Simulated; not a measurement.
Problem. NaF (rock salt, Fm-3m) is relaxed with plane-wave PAW LDA. What lattice parameters of the conventional cell result?

Solution. a = 4.503 Å.

Problem. Is it a metal or does it have a gap at this level?

Solution. A gap of 6.46 eV, direct.

Measured, for comparison: gap (eV) 11.70 [temperature not stated; as given in David Koller, Peter Blaha, Fabien Tran, Journal of Physics Condensed Matter (2013), arXiv:1304.4470] against 6.46; a (Å) 4.582 [static lattice; 0 K; as given in Daniel Mejia-Rodriguez, S. B. Trickey, Physical review. B. (2018), arXiv:1807.09216] against 4.503. The calculation is for a static lattice.

The LDA relaxation kept the symmetry of its start; phonons on a q-mesh show no instability.

Potentials: the later of the program's two PAW sets.
